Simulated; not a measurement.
# SiH (doublet): wave-function methods side by side at distance Si1–H2 = 1.366 Å, cc-pVTZ, part 2 of 2

Gaussian basis; cc-pVTZ, core rule «outside noble gas», up to 5 orbitals frozen.

### Step 9. CASSCF and MRCISD+Q, 3 electrons in 3 orbitals

in.yaml reads:

```yaml
crystal:
  periodic: [false, false, false]
  atoms:
    - {symbol: Si, position_ang: [0.000000, 0.000000, 0.000000]}
    - {symbol: H, position_ang: [0.000000, 0.000000, 1.366000]}
basis:
  gaussian: {orbitals: cc-pVTZ}
magnetization: {spin_polarized: false, initial_magnetization: 1}
correlation: {method: fic_mrcisd_q, electrons: outside_noble_gas, active_space: {window: {electrons: 3, orbitals: 3}}}
```

Started as:

```console
dft run in.yaml --threads 1 --pin off --events-out ev --progress --plain --max-ram 2393MiB
```

The program printed, cut to the lines that bear on the results:

```text
Functional definition: HF
  name "HF"
  cite "Fock, Z. Phys. 61, 126 (1930) doi:10.1007/BF01340294"
  parent pbe
[...]
282 factors; integrals over basis functions are off by at most 8.0e-4 eV
[...]
mean field -7875.66458545 eV, -289.4253351982 hartree, gradient 1.4e-6 eV, S^2 0.750000; 2 other end points of the search recorded, 0 dependent functions left out
reference -7875.66458545 eV, -289.4253351982 hartree; 8, 7 occupied and 40, 41 virtual orbitals, 282 factors
state -7876.17620701 eV, -289.4441369438 hartree
contracted CI cycle   1: correlation 0.00000000 eV, 0.0000000000 hartree, residual 1.20e1 eV
contracted CI cycle   2: correlation -2.28309541 eV, -0.0839022087 hartree, residual 2.45e0 eV
contracted CI cycle   3: correlation -2.39670186 eV, -0.0880771687 hartree, residual 6.53e-1 eV
contracted CI cycle   4: correlation -2.40652191 eV, -0.0884380492 hartree, residual 2.27e-1 eV
contracted CI cycle   5: correlation -2.40744426 eV, -0.0884719448 hartree, residual 6.65e-2 eV
contracted CI cycle   6: correlation -2.40753534 eV, -0.0884752918 hartree, residual 2.12e-2 eV
contracted CI cycle   7: correlation -2.40754489 eV, -0.0884756430 hartree, residual 7.22e-3 eV
contracted CI cycle   8: correlation -2.40754599 eV, -0.0884756831 hartree, residual 2.44e-3 eV
contracted CI cycle   9: correlation -2.40754612 eV, -0.0884756881 hartree, residual 8.73e-4 eV
state -7876.17620701 eV, -289.4441369438 hartree; corrected -7878.73197580 eV, -289.5380597144 hartree
Total energy: -7878.73197580 eV, -289.5380597144 hartree
```

Wall time 0.78 s (1 thread of Arm Neoverse V2, shared host).

From the report: 9 determinants; active occupations 1.93, 1.00, 0.07.

### Step 10. CASSCF and NEVPT2, 3 electrons in 3 orbitals

in.yaml: that of step 9 with these lines changed.

```diff
@@ -8,2 +8,2 @@
 magnetization: {spin_polarized: false, initial_magnetization: 1}
-correlation: {method: fic_mrcisd_q, electrons: outside_noble_gas, active_space: {window: {electrons: 3, orbitals: 3}}}
+correlation: {method: sc_nevpt2, electrons: outside_noble_gas, active_space: {window: {electrons: 3, orbitals: 3}}}
```

The command is unchanged.

The program printed:

```text
Functional definition: HF
  name "HF"
  cite "Fock, Z. Phys. 61, 126 (1930) doi:10.1007/BF01340294"
  parent pbe
  exchange = exact_x
  correlation = 0
282 factors; integrals over basis functions are off by at most 8.0e-4 eV
mean field evaluation 1: about -7875.3785 eV, gradient 6.5e0 eV
mean field evaluation 2: about -7875.3799 eV, gradient 6.5e0 eV
mean field evaluation 4: about -7875.6639 eV, gradient 4.2e-1 eV
mean field evaluation 8: about -7875.6646 eV, gradient 2.4e-4 eV
mean field evaluation 16: about -7875.6646 eV, gradient 6.8e-7 eV
mean field -7875.66458545 eV, -289.4253351982 hartree, gradient 1.4e-6 eV, S^2 0.750000; 2 other end points of the search recorded, 0 dependent functions left out
reference -7875.66458545 eV, -289.4253351982 hartree; 8, 7 occupied and 40, 41 virtual orbitals, 282 factors
state -7876.17620701 eV, -289.4441369438 hartree
state -7876.17620701 eV, -289.4441369438 hartree; corrected -7878.09539420 eV, -289.5146657719 hartree
Total energy: -7878.09539420 eV, -289.5146657719 hartree
```

Run time: 0.63 s. Hardware: 1 thread of Arm Neoverse V2, shared host.

From the report: 9 determinants; active occupations 1.93, 1.00, 0.07.

### Step 11. CASSCF and MRCISD+Q, 5 electrons in 5 orbitals

in.yaml reads:

```yaml
crystal:
  periodic: [false, false, false]
  atoms:
    - {symbol: Si, position_ang: [0.000000, 0.000000, 0.000000]}
    - {symbol: H, position_ang: [0.000000, 0.000000, 1.366000]}
basis:
  gaussian: {orbitals: cc-pVTZ}
magnetization: {spin_polarized: false, initial_magnetization: 1}
correlation: {method: fic_mrcisd_q, electrons: outside_noble_gas, active_space: {window: {electrons: 5, orbitals: 5}, shells: [{species: H, l: s, shell: 1}, {species: Si, l: s, shell: 3}, {species: Si, l: p, shell: 3}]}}
```

Same command.

The program printed, cut to the lines that bear on the results:

```text
Functional definition: HF
  name "HF"
  cite "Fock, Z. Phys. 61, 126 (1930) doi:10.1007/BF01340294"
  parent pbe
[...]
521 factors; integrals over basis functions are off by at most 1.4e-7 eV
[...]
mean field -7875.66458789 eV, -289.4253352877 hartree, gradient 1.7e-6 eV, S^2 0.750000; 2 other end points of the search recorded, 0 dependent functions left out
reference -7875.66458789 eV, -289.4253352877 hartree; 8, 7 occupied and 40, 41 virtual orbitals, 521 factors
state -7876.54594183 eV, -289.4577244476 hartree
contracted CI cycle   1: correlation 0.00000000 eV, 0.0000000000 hartree, residual 1.10e1 eV
contracted CI cycle   2: correlation -1.95376391 eV, -0.0717994994 hartree, residual 2.73e0 eV
contracted CI cycle   3: correlation -2.06705908 eV, -0.0759630201 hartree, residual 7.67e-1 eV
contracted CI cycle   4: correlation -2.07514352 eV, -0.0762601179 hartree, residual 2.34e-1 eV
contracted CI cycle   5: correlation -2.07587024 eV, -0.0762868243 hartree, residual 6.76e-2 eV
contracted CI cycle   6: correlation -2.07593638 eV, -0.0762892548 hartree, residual 1.97e-2 eV
contracted CI cycle   7: correlation -2.07594193 eV, -0.0762894587 hartree, residual 5.95e-3 eV
contracted CI cycle   8: correlation -2.07594244 eV, -0.0762894774 hartree, residual 1.85e-3 eV
contracted CI cycle   9: correlation -2.07594249 eV, -0.0762894793 hartree, residual 5.69e-4 eV
state -7876.54594183 eV, -289.4577244476 hartree; corrected -7878.73140485 eV, -289.5380387324 hartree
Total energy: -7878.73140485 eV, -289.5380387324 hartree
Checks for a lower state left out: starts, orbital_swaps
```

Run time: 0.69 s. Hardware: 1 thread of Arm Neoverse V2, shared host.

From the report: 24 determinants; active occupations 1.99, 1.92, 1.00, 0.07, 0.02.

### Step 12. CASSCF and NEVPT2, 5 electrons in 5 orbitals

in.yaml reads:

```yaml
crystal:
  periodic: [false, false, false]
  atoms:
    - {symbol: Si, position_ang: [0.000000, 0.000000, 0.000000]}
    - {symbol: H, position_ang: [0.000000, 0.000000, 1.366000]}
basis:
  gaussian: {orbitals: cc-pVTZ}
magnetization: {spin_polarized: false, initial_magnetization: 1}
correlation: {method: sc_nevpt2, electrons: outside_noble_gas, active_space: {window: {electrons: 5, orbitals: 5}, shells: [{species: H, l: s, shell: 1}, {species: Si, l: s, shell: 3}, {species: Si, l: p, shell: 3}]}}
```

Launched as before.

The program printed:

```text
Functional definition: HF
  name "HF"
  cite "Fock, Z. Phys. 61, 126 (1930) doi:10.1007/BF01340294"
  parent pbe
  exchange = exact_x
  correlation = 0
521 factors; integrals over basis functions are off by at most 1.4e-7 eV
mean field evaluation 1: about -7875.3783 eV, gradient 6.5e0 eV
mean field evaluation 2: about -7875.3796 eV, gradient 6.5e0 eV
mean field evaluation 4: about -7875.6638 eV, gradient 4.2e-1 eV
mean field evaluation 8: about -7875.6646 eV, gradient 1.8e-4 eV
mean field evaluation 16: about -7875.6646 eV, gradient 2.1e-6 eV
mean field -7875.66458789 eV, -289.4253352877 hartree, gradient 1.7e-6 eV, S^2 0.750000; 2 other end points of the search recorded, 0 dependent functions left out
reference -7875.66458789 eV, -289.4253352877 hartree; 8, 7 occupied and 40, 41 virtual orbitals, 521 factors
state -7876.54594183 eV, -289.4577244476 hartree
state -7876.54594183 eV, -289.4577244476 hartree; corrected -7878.08830752 eV, -289.5144053414 hartree
Total energy: -7878.08830752 eV, -289.5144053414 hartree
Checks for a lower state left out: starts, orbital_swaps
```

Wall time 0.39 s (1 thread of Arm Neoverse V2, shared host).

From the report: 24 determinants; active occupations 1.99, 1.92, 1.00, 0.07, 0.02.

### Step 13. Full CI

in.yaml reads:

```yaml
crystal:
  periodic: [false, false, false]
  atoms:
    - {symbol: Si, position_ang: [0.000000, 0.000000, 0.000000]}
    - {symbol: H, position_ang: [0.000000, 0.000000, 1.366000]}
basis:
  gaussian: {orbitals: cc-pVTZ}
magnetization: {spin_polarized: false, initial_magnetization: 1}
correlation: {method: fci, electrons: outside_noble_gas}
```

Same command.

The program printed, cut to the lines that bear on the results:

```text
Functional definition: HF
  name "HF"
  cite "Fock, Z. Phys. 61, 126 (1930) doi:10.1007/BF01340294"
  parent pbe
[...]
521 factors; integrals over basis functions are off by at most 1.4e-7 eV
[...]
mean field -7875.66458789 eV, -289.4253352877 hartree, gradient 1.7e-6 eV, S^2 0.750000; 2 other end points of the search recorded, 0 dependent functions left out
[...]
5 core orbitals not correlated: weight in the atoms' cores, before any rotation towards them, 1.000 or more for the frozen orbitals, at most 0.000 for the correlated occupied ones
reference -7875.66458789 eV, -289.4253352877 hartree; 3, 2 occupied and 40, 41 virtual orbitals, 521 factors
state -7878.73354446 eV, -289.5381173616 hartree
Total energy: -7878.73354446 eV, -289.5381173616 hartree
```

Run time: 35 s. Hardware: 1 thread of Arm Neoverse V2, shared host; peak memory 0.42 GiB.

From the report: 2,785,730 determinants, symmetry B1.

### Step 14. Natural occupations

Natural occupations of the FCI state about the gap (report; correlated orbitals 1 to 10): 1.954, 1.892, 0.981, 0.062, 0.030, 0.016, 0.011, 0.011, 0.011, 0.008. The count of effectively unpaired electrons, Σ n²(2 − n)², is 1.07; a single determinant of this spin has 1.

### Step 15. The ladder

The yardstick is full CI for this spin, exact in this basis with these frozen cores. Rows without a time come out of other runs: HF, MP2 and CCSD of CCSD(T), CCSDT of CCSDT(Q), CASSCF and MRCISD of the multireference runs. The times of RCCSD(T), UCCSD(T) include forces.

Differences are taken before rounding.

```tsv
method	energy from the lowest RHF (kJ/mol)	from FCI (kJ/mol)	time
RHF	0.0	+296.1	
UHF	-13.3	+282.8	0.39 s
RMP2	-226.6	+69.5	
UMP2	-224.5	+71.6	
CISD	-277.6	+18.6	0.57 s
RCCSD	-285.9	+10.2	
UCCSD	-286.4	+9.7	
RCCSD(T)	-293.9	+2.2	1.3 s
UCCSD(T)	-294.0	+2.1	2 s
BCCD(T)	-293.9	+2.2	0.75 s
RCCSDT	-295.9	+0.2	
UCCSDT	-296.0	+0.1	
RCCSDT(Q)	-296.1	0.0	8 s
UCCSDT(Q)	-296.2	0.0	9 s
CASSCF pair	-49.4	+246.7	
NEVPT2 pair	-234.5	+61.6	0.63 s
MRCISD pair	-281.7	+14.5	
MRCISD+Q pair	-296.0	+0.2	0.78 s
CASSCF valence	-85.0	+211.1	
NEVPT2 valence	-233.9	+62.3	0.39 s
MRCISD valence	-285.3	+10.8	
MRCISD+Q valence	-295.9	+0.2	0.69 s
FCI	-296.1	0	35 s
```

Among the levels timed on like hardware and quicker than the yardstick, those that no quicker one beats, quickest first: NEVPT2 valence (0.39 s, +62.3 kJ/mol); CISD (0.57 s, +18.6 kJ/mol); MRCISD+Q valence (0.69 s, +0.2 kJ/mol); MRCISD+Q pair (0.78 s, +0.2 kJ/mol); RCCSDT(Q) (8 s, 0.0 kJ/mol). Runs this short are mostly start-up, so their order is noise.

### Step 16. Results

The summary covers parts 1 to 2.

```
                         quantity                                                                                               value
         FCI below the RHF energy                                                                                          -3.0690 eV
                    RMP2 from FCI                                                                                        +69.5 kJ/mol
                    UMP2 from FCI                                                                                        +71.6 kJ/mol
                   RCCSD from FCI                                                                                        +10.2 kJ/mol
                RCCSD(T) from FCI                                                                                         +2.2 kJ/mol
                UCCSD(T) from FCI                                                                                         +2.1 kJ/mol
               RCCSDT(Q) from FCI                                                                                          0.0 kJ/mol
               UCCSDT(Q) from FCI                                                                                          0.0 kJ/mol
             NEVPT2 pair from FCI                                                                                        +61.6 kJ/mol
           MRCISD+Q pair from FCI                                                                                         +0.2 kJ/mol
          NEVPT2 valence from FCI                                                                                        +62.3 kJ/mol
levels within 1 kcal/mol (43 meV)  RCCSD(T), UCCSD(T), BCCD(T), RCCSDT, UCCSDT, RCCSDT(Q), UCCSDT(Q), MRCISD+Q pair, MRCISD+Q valence
                    T1 diagnostic                                                                                               0.022
   effectively unpaired electrons                                                                                                1.07
```

RCCSD(T) misses by +2.2 kJ/mol, 0.7 % of the correlation energy. One determinant dominates. Of the multireference levels listed MRCISD+Q pair comes nearest in total energy (+0.2 kJ/mol), which doesn't show that its space is the better one. These misses are within one basis, not against nature; the frozen cores of restricted and unrestricted runs differ, which can shift their rows.
